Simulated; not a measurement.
# CHO₂−: one molecule under many settings

Aim: run CHO₂− under a spread of inputs, and see what each costs and gives.

The runs use an electronic-structure code, Gaussian basis; the settings change from run to run.

### 1 The geometry

The geometry comes from an earlier relaxation with PBE0-D4 in a triple-zeta def2 set; it is a stationary point.

SMILES `O=C[O-]`, 4 atoms, charge -1, spin multiplicity 1.

Atoms are counted from 1 here; the program's logs count them from 0.

Bond lengths: O1–C2 1.246 Å, C2–O3 1.246 Å, C2–H4 1.139 Å. Angles: O1–C2–O3 130.4°, O1–C2–H4 114.8°, O3–C2–H4 114.8°.

### 2 r2SCAN/STO-3G

Set apart from the defaults: D3(BJ) with three-body dispersion, high accuracy, the search for lower states set to full.

in.yaml reads:

```yaml
crystal:
  periodic: [false, false, false]
  atoms:
    - {symbol: O, position_ang: [-1.182788, 0.021843, 0.421094]}
    - {symbol: C, position_ang: [-0.008471, -0.020600, 0.007907]}
    - {symbol: O, position_ang: [0.791724, -0.973042, -0.056011]}
    - {symbol: H, position_ang: [0.399525, 0.971800, -0.372991]}
basis:
  gaussian: {orbitals: STO-3G}
total_charge: -1
hamiltonian: {xc: {name: r2SCAN}, dispersion: d3bjatm}
accuracy: high
scf: {lower_state_search: full}
```

Command:

```
dft run in.yaml --threads 4 --pin off --events-out ev --progress --plain --max-ram 10444MiB
```

Log:

```text
Functional definition: r2SCAN
  name "r2SCAN"
  cite "Furness, Kaplan, Ning, Perdew & Sun, J. Phys. Chem. Lett. 11, 8208 (2020) doi:10.1021/acs.jpclett.0c02405"
  cite "Furness, Kaplan, Ning, Perdew & Sun, J. Phys. Chem. Lett. 11, 9248 (2020) doi:10.1021/acs.jpclett.0c03077"
  parent r2scan
  parameter k0 = 0.174
  parameter k1 = 0.065
  parameter a1 = 4.9479
  exchange = r2scan_x(k0 = k0, k1 = k1, a1 = a1)
  correlation = r2scan_c
276 factors; integrals over basis functions are off by at most 2.9e-8 eV
mean field evaluation 1: about -5069.0707 eV, gradient 2.7e1 eV
mean field evaluation 2: about -5069.0095 eV, gradient 2.7e1 eV
mean field evaluation 4: about -5070.9785 eV, gradient 2.0e0 eV
mean field evaluation 8: about -5070.9932 eV, gradient 1.9e-2 eV
mean field evaluation 16: about -5070.9932 eV, gradient 1.1e-7 eV
mean field -5070.99322234 eV, -186.3555636782 hartree, gradient 1.3e-8 eV, S^2 0.000000; 0 other end points of the search recorded, 0 dependent functions left out
reference -5070.99322255 eV, -186.3555636859 hartree; 12, 12 occupied and 4, 4 virtual orbitals, 276 factors
Total energy: -5071.00229180 eV, -186.3558969748 hartree
```

It took 0.4 s on 4 threads of Intel Xeon 6975P-C, shared host.

### 3 RPA/6-31++G**

This run has relativity set to none, correlated electrons set to outside_noble_gas.

Changes to in.yaml since step 2:

```diff
@@ -8,6 +8,5 @@
 basis:
-  gaussian: {orbitals: STO-3G}
+  gaussian: {orbitals: "6-31++G**"}
 total_charge: -1
-hamiltonian: {xc: {name: r2SCAN}, dispersion: d3bjatm}
-accuracy: high
-scf: {lower_state_search: full}
+hamiltonian: {xc: {name: r2SCAN}, pseudopotentials: {relativity: none}}
+correlation: {method: rpa, electrons: outside_noble_gas}
```

Same command.

Log, cut to the lines that bear on the results:

```text
Functional definition: r2SCAN
  name "r2SCAN"
  cite "Furness, Kaplan, Ning, Perdew & Sun, J. Phys. Chem. Lett. 11, 8208 (2020) doi:10.1021/acs.jpclett.0c02405"
  cite "Furness, Kaplan, Ning, Perdew & Sun, J. Phys. Chem. Lett. 11, 9248 (2020) doi:10.1021/acs.jpclett.0c03077"
  parent r2scan
[...]
558 factors; integrals over basis functions are off by at most 1.2e-3 eV
[...]
mean field -5146.20329390 eV, -189.1194828289 hartree, gradient 2.4e-6 eV, S^2 0.000000; 0 other end points of the search recorded, 0 dependent functions left out
3 core orbitals not correlated: weight in the atoms' cores, before any rotation towards them, 1.000 or more for the frozen orbitals, at most 0.000 for the correlated occupied ones
reference -5120.78715160 eV, -188.1854568270 hartree; 9, 9 occupied and 51, 51 virtual orbitals, 558 factors
Total energy: -5140.29863068 eV, -188.9024904579 hartree
```

Run time: 0.5 s. Hardware: 4 threads of Intel Xeon 6975P-C, shared host.

### 4 SPW92/6-31++G**

Options: charge 0, multiplicity 2, coordinates scaled by 1.05.

in.yaml reads:

```yaml
crystal:
  periodic: [false, false, false]
  atoms:
    - {symbol: O, position_ang: [-1.241928, 0.022935, 0.442149]}
    - {symbol: C, position_ang: [-0.008895, -0.021630, 0.008302]}
    - {symbol: O, position_ang: [0.831311, -1.021694, -0.058811]}
    - {symbol: H, position_ang: [0.419501, 1.020390, -0.391641]}
basis:
  gaussian: {orbitals: "6-31++G**"}
magnetization: {spin_polarized: true, initial_magnetization: 1}
hamiltonian: {xc: {name: SPW92}}
output: {forces: true}
```

The command is unchanged.

Log, cut to the lines that bear on the results:

```text
Functional definition: SPW92
  name "SPW92"
  cite "Dirac, Proc. Camb. Phil. Soc. 26, 376 (1930) doi:10.1017/S0305004100016108"
  cite "Slater, Phys. Rev. 81, 385 (1951) doi:10.1103/PhysRev.81.385"
  cite "Perdew & Wang, Phys. Rev. B 45, 13244 (1992) doi:10.1103/PhysRevB.45.13244"
[...]
560 factors; their error is unknown
[...]
mean field -5106.41182905 eV, -187.6571734673 hartree, gradient 2.7e-5 eV, S^2 0.752536; 9 other end points of the search recorded, 0 dependent functions left out
[...]
reference -5106.41187928 eV, -187.6571753134 hartree; 12, 11 occupied and 51, 52 virtual orbitals, 560 factors
Total energy: -5106.41187928 eV, -187.6571753134 hartree
Atom 0 at    -1.241928     0.022935     0.442149 Å, force     3.664516     0.937259    -1.541459 eV/Å
Atom 1 at    -0.008895    -0.021630     0.008302 Å, force    -1.356129    -3.298610     1.266055 eV/Å
Atom 2 at     0.831311    -1.021694    -0.058811 Å, force    -1.768433     3.674721    -0.228687 eV/Å
Atom 3 at     0.419501     1.020390    -0.391641 Å, force    -0.539955    -1.313370     0.504091 eV/Å
Dipole moment:     0.162738     0.395840    -0.151929 e Å
```

Wall time 0.5 s (4 threads of Intel Xeon 6975P-C, shared host).

Largest force 4.085 eV/Å, dipole 2.18 D, ⟨S²⟩ 0.753.

### 5 wB97X-V/6-31G*

in.yaml reads:

```yaml
crystal:
  periodic: [false, false, false]
  atoms:
    - {symbol: O, position_ang: [-1.182788, 0.021843, 0.421094]}
    - {symbol: C, position_ang: [-0.008471, -0.020600, 0.007907]}
    - {symbol: O, position_ang: [0.791724, -0.973042, -0.056011]}
    - {symbol: H, position_ang: [0.399525, 0.971800, -0.372991]}
basis:
  gaussian: {orbitals: "6-31G*"}
total_charge: -1
hamiltonian: {xc: {name: wB97X-V}}
```

Same command.

Log, cut to the lines that bear on the results:

```text
Functional definition: wB97X-V
  name "wB97X-V"
  cite "Mardirossian & Head-Gordon, Phys. Chem. Chem. Phys. 16, 9904 (2014) doi:10.1039/C3CP54374A"
  cite "Becke, J. Chem. Phys. 107, 8554 (1997) doi:10.1063/1.475007"
  cite "Vydrov & Van Voorhis, J. Chem. Phys. 133, 244103 (2010) doi:10.1063/1.3521275"
[...]
      + integral(e_c_pw_opposite_spin*poly(b97_u_opposite, cos0, cos1)) + vv10(b, c)
477 factors; their error is unknown
103 factors; integrals over basis functions are off by at most 4.4e-6 eV
[...]
mean field -5145.99987504 eV, -189.1120073236 hartree, gradient 8.2e-6 eV, S^2 0.000000; 0 other end points of the search recorded, 0 dependent functions left out
reference -5145.99987440 eV, -189.1120073001 hartree; 12, 12 occupied and 35, 35 virtual orbitals, 477 factors
Total energy: -5145.99987440 eV, -189.1120073001 hartree
```

Run time: 0.4 s. Hardware: 4 threads of Intel Xeon 6975P-C, shared host.

### 6 revPBE/def2-SVPD

Set apart from the defaults: coordinates scaled by 1.05, a point charge of -1.00 e beside it, the search for lower states set to off.

in.yaml reads:

```yaml
crystal:
  periodic: [false, false, false]
  atoms:
    - {symbol: O, position_ang: [-1.241928, 0.022935, 0.442149]}
    - {symbol: C, position_ang: [-0.008895, -0.021630, 0.008302]}
    - {symbol: O, position_ang: [0.831311, -1.021694, -0.058811]}
    - {symbol: H, position_ang: [0.419501, 1.020390, -0.391641]}
basis:
  gaussian: {orbitals: def2-SVPD, point_charges: [{charge: -1.00, position_ang: [4.200, 0.543, -0.401]}]}
total_charge: -1
hamiltonian: {xc: {name: revPBE}}
scf: {lower_state_search: off}
output: {forces: true}
```

The command is unchanged.

Log, cut to the lines that bear on the results:

```text
Functional definition: revPBE
  name "revPBE"
  cite "Zhang & Yang, Phys. Rev. Lett. 80, 890 (1998) doi:10.1103/PhysRevLett.80.890"
  cite "Perdew, Burke & Ernzerhof, Phys. Rev. Lett. 77, 3865 (1996) doi:10.1103/PhysRevLett.77.3865"
[...]
603 factors; their error is unknown
[...]
mean field -5140.62651533 eV, -188.9145399967 hartree, gradient 1.8e-6 eV, S^2 0.000000; 0 other end points of the search recorded, 0 dependent functions left out
[...]
reference -5140.62655500 eV, -188.9145414543 hartree; 12, 12 occupied and 62, 62 virtual orbitals, 603 factors
Total energy: -5140.62655500 eV, -188.9145414543 hartree
Atom 0 at    -1.241928     0.022935     0.442149 Å, force     1.485492    -0.113473    -0.518524 eV/Å
Atom 1 at    -0.008895    -0.021630     0.008302 Å, force     0.778251    -1.231305    -0.017268 eV/Å
Atom 2 at     0.831311    -1.021694    -0.058811 Å, force    -2.504808     2.122746     0.220134 eV/Å
Atom 3 at     0.419501     1.020390    -0.391641 Å, force    -0.363050    -1.027612     0.381529 eV/Å
Dipole moment:     0.383728     0.266401    -0.145781 e Å
Checks for a lower state left out: stability, starts, cluster_reference, orbital_swaps, neighbouring_geometries, increment
```

Wall time 0.15 s (4 threads of Intel Xeon 6975P-C, shared host).

Largest force 3.291 eV/Å.

### 7 SVWN5/cc-pVDZ

Options: multiplicity 3, restricted open-shell orbitals, relativity set to none.

in.yaml reads:

```yaml
crystal:
  periodic: [false, false, false]
  atoms:
    - {symbol: O, position_ang: [-1.182788, 0.021843, 0.421094]}
    - {symbol: C, position_ang: [-0.008471, -0.020600, 0.007907]}
    - {symbol: O, position_ang: [0.791724, -0.973042, -0.056011]}
    - {symbol: H, position_ang: [0.399525, 0.971800, -0.372991]}
basis:
  gaussian: {orbitals: cc-pVDZ}
total_charge: -1
magnetization: {spin_polarized: false, initial_magnetization: 2}
hamiltonian: {xc: {name: SVWN5}, pseudopotentials: {relativity: none}}
output: {forces: true}
```

Launched as before.

Log, cut to the lines that bear on the results:

```text
Functional definition: SVWN5
  name "SVWN5"
  cite "Dirac, Proc. Camb. Phil. Soc. 26, 376 (1930) doi:10.1017/S0305004100016108"
  cite "Slater, Phys. Rev. 81, 385 (1951) doi:10.1103/PhysRev.81.385"
  cite "Vosko, Wilk & Nusair, Can. J. Phys. 58, 1200 (1980) doi:10.1139/p80-159"
[...]
508 factors; their error is unknown
[...]
mean field -5103.88385573 eV, -187.5642721615 hartree, gradient 6.0e-6 eV, S^2 2.000000; 15 other end points of the search recorded, 0 dependent functions left out
[...]
reference -5103.88387161 eV, -187.5642727451 hartree; 13, 11 occupied and 34, 36 virtual orbitals, 508 factors
Total energy: -5103.88387161 eV, -187.5642727451 hartree
Atom 0 at    -1.182788     0.021843     0.421094 Å, force    -5.662929     1.441577     1.701038 eV/Å
Atom 1 at    -0.008471    -0.020600     0.007907 Å, force     0.920413     2.238785    -0.859278 eV/Å
Atom 2 at     0.791724    -0.973042    -0.056011 Å, force     4.701311    -3.780586    -0.803293 eV/Å
Atom 3 at     0.399525     0.971800    -0.372991 Å, force     0.041205     0.100225    -0.038468 eV/Å
Dipole moment:     0.045482     0.110628    -0.042461 e Å
```

Wall time 0.7 s (4 threads of Intel Xeon 6975P-C, shared host).

Largest force 6.086 eV/Å.

### 8 HSE06/def2-TZVPP

Set apart from the defaults: a grid of angular degree 47, D3(BJ) dispersion, high accuracy.

in.yaml reads:

```yaml
crystal:
  periodic: [false, false, false]
  atoms:
    - {symbol: O, position_ang: [-1.182788, 0.021843, 0.421094]}
    - {symbol: C, position_ang: [-0.008471, -0.020600, 0.007907]}
    - {symbol: O, position_ang: [0.791724, -0.973042, -0.056011]}
    - {symbol: H, position_ang: [0.399525, 0.971800, -0.372991]}
basis:
  gaussian: {orbitals: def2-TZVPP, final_grid: {core_spheres: 20, valence_spheres: 16, degree: 47}}
total_charge: -1
hamiltonian: {xc: {name: HSE06}, dispersion: d3bj}
accuracy: high
```

The command is unchanged.

Log, cut to the lines that bear on the results:

```text
Functional definition: HSE06
  name "HSE06"
  cite "Heyd, Scuseria & Ernzerhof, J. Chem. Phys. 118, 8207 (2003) doi:10.1063/1.1564060"
  cite "Krukau, Vydrov, Izmaylov & Scuseria, J. Chem. Phys. 125, 224106 (2006) doi:10.1063/1.2404663"
  cite "Heyd & Scuseria, J. Chem. Phys. 120, 7274 (2004) doi:10.1063/1.1668634"
  cite "Ernzerhof & Perdew, J. Chem. Phys. 109, 3313 (1998) doi:10.1063/1.476928"
  cite "Perdew, Burke & Ernzerhof, Phys. Rev. Lett. 77, 3865 (1996) doi:10.1103/PhysRevLett.77.3865"
  parent pbe
[...]
  # The whole range is PBE's own exchange, as in plane waves. The composition of these papers is wPBEh.
[...]
1771 factors; integrals over basis functions are off by at most 3.7e-9 eV
64 factors; integrals over basis functions are off by at most 2.3e-9 eV
[...]
mean field -5144.79408049 eV, -189.0676951914 hartree, gradient 2.7e-8 eV, S^2 0.000000; 0 other end points of the search recorded, 0 dependent functions left out
reference -5144.79408281 eV, -189.0676952767 hartree; 12, 12 occupied and 95, 95 virtual orbitals, 1771 factors
Total energy: -5144.81482021 eV, -189.0684573620 hartree
```

Wall time 0.85 s (4 threads of Intel Xeon 6975P-C, shared host); peak memory 0.27 GiB.

### 9 BHLYP/cc-pVTZ-DK

This run has unrestricted orbitals, D3(BJ) with three-body dispersion.

Changes to in.yaml since step 8:

```diff
@@ -8,5 +8,5 @@
 basis:
-  gaussian: {orbitals: def2-TZVPP, final_grid: {core_spheres: 20, valence_spheres: 16, degree: 47}}
+  gaussian: {orbitals: cc-pVTZ-DK}
 total_charge: -1
-hamiltonian: {xc: {name: HSE06}, dispersion: d3bj}
-accuracy: high
+magnetization: {spin_polarized: true, initial_magnetization: 0}
+hamiltonian: {xc: {name: BHLYP}, dispersion: d3bjatm}
```

The command is unchanged.

Log:

```text
Functional definition: BHLYP
  name "BHLYP"
  cite "Becke, J. Chem. Phys. 98, 1372 (1993) doi:10.1063/1.464304"
  cite "Becke, Phys. Rev. A 38, 3098 (1988) doi:10.1103/PhysRevA.38.3098"
  cite "Lee, Yang & Parr, Phys. Rev. B 37, 785 (1988) doi:10.1103/PhysRevB.37.785"
  parameter a = 0.5
  exchange = (1 - a)*b88_x + a*exact_x
  correlation = lyp_c
631 factors; their error is unknown
mean field evaluation 1: about -5149.6201 eV, gradient 1.7e1 eV
mean field evaluation 2: about -5149.4150 eV, gradient 2.0e1 eV
mean field evaluation 4: about -5150.6973 eV, gradient 5.8e-1 eV
mean field evaluation 8: about -5150.7099 eV, gradient 4.0e-3 eV
mean field -5150.70988093 eV, -189.2850968475 hartree, gradient 1.7e-5 eV, S^2 0.000000; 0 other end points of the search recorded, 0 dependent functions left out
reference -5150.70997581 eV, -189.2851003346 hartree; 12, 12 occupied and 92, 92 virtual orbitals, 631 factors
Total energy: -5150.75856086 eV, -189.2868858020 hartree
Relativity: scalar
```

Run time: 0.4 s. Hardware: 4 threads of Intel Xeon 6975P-C, shared host.

⟨S²⟩ 0.000.

### 10 BCCD(T)/STO-3G


in.yaml reads:

```yaml
crystal:
  periodic: [false, false, false]
  atoms:
    - {symbol: O, position_ang: [-1.084603, 0.095086, 0.429569]}
    - {symbol: C, position_ang: [0.128468, 0.021543, 0.081155]}
    - {symbol: O, position_ang: [0.684633, -0.938234, -0.000931]}
    - {symbol: H, position_ang: [0.121689, 0.957684, -0.289441]}
basis:
  gaussian: {orbitals: STO-3G, final_grid: {core_spheres: 8, valence_spheres: 7, degree: 23}}
total_charge: -1
hamiltonian: {xc: {name: HF}}
correlation: {method: bccd_t, diis_vectors: 2}
scf: {lower_state_search: off}
```

Same command.

Log, cut to the lines that bear on the results:

```text
Functional definition: HF
  name "HF"
  cite "Fock, Z. Phys. 61, 126 (1930) doi:10.1007/BF01340294"
  parent pbe
[...]
228 factors; integrals over basis functions are off by at most 2.4e-5 eV
[...]
mean field -5043.22802868 eV, -185.3352116312 hartree, gradient 1.4e-6 eV, S^2 0.000000; 0 other end points of the search recorded, 0 dependent functions left out
3 core orbitals not correlated: weight in the atoms' cores, before any rotation towards them, 1.000 or more for the frozen orbitals, at most 0.000 for the correlated occupied ones
reference -5043.22802868 eV, -185.3352116312 hartree; 9, 9 occupied and 4, 4 virtual orbitals, 228 factors
second order -3.67668986 eV of doubles, -0.00000000 eV of singles
cycle   1  -3.79986069 eV  change   -1.2e-1 eV  update   8.4e-2
[...]
cycle  12  -4.03761103 eV  change    2.2e-5 eV  update   1.9e-5
perturbative correction -0.27706451 eV, -0.0101819330 hartree
Total energy: -5047.54270423 eV, -185.4937730330 hartree
Checks for a lower state left out: stability, starts, cluster_reference, orbital_swaps, neighbouring_geometries, increment
```

Wall time 0.1 s (4 threads of Intel Xeon 6975P-C, shared host).

### 11 All runs side by side

```
           level  charge  multiplicity              geometry  functions  energy (eV)    time
   r2SCAN/STO-3G      -1             1               relaxed         16    -5071.002   0.4 s
   RPA/6-31++G**      -1             1               relaxed         63    -5140.299   0.5 s
 SPW92/6-31++G**       0             2                scaled         63    -5106.412   0.5 s
  wB97X-V/6-31G*      -1             1               relaxed         47    -5146.000   0.4 s
revPBE/def2-SVPD      -1             1  scaled, point charge         74    -5140.627  0.15 s
   SVWN5/cc-pVDZ      -1             3               relaxed         47    -5103.884   0.7 s
HSE06/def2-TZVPP      -1             1               relaxed        107    -5144.815  0.85 s
BHLYP/cc-pVTZ-DK      -1             1               relaxed        104    -5150.759   0.4 s
  BCCD(T)/STO-3G      -1             1                shaken         16    -5047.543   0.1 s
```

### 12 Summary of results

| quantity | value |
| --- | --- |
| runs | 9 |
| quickest | BCCD(T)/STO-3G, 0.1 s |
| slowest | HSE06/def2-TZVPP, 0.85 s |
| spread of total energies, same state and geometry | 79.8 eV |

Run time spans a factor of 8, from BCCD(T)/STO-3G to HSE06/def2-TZVPP. The jobs differ in tasks and options as well as level. The totals spread over 80 eV; they can't be compared across methods or bases.
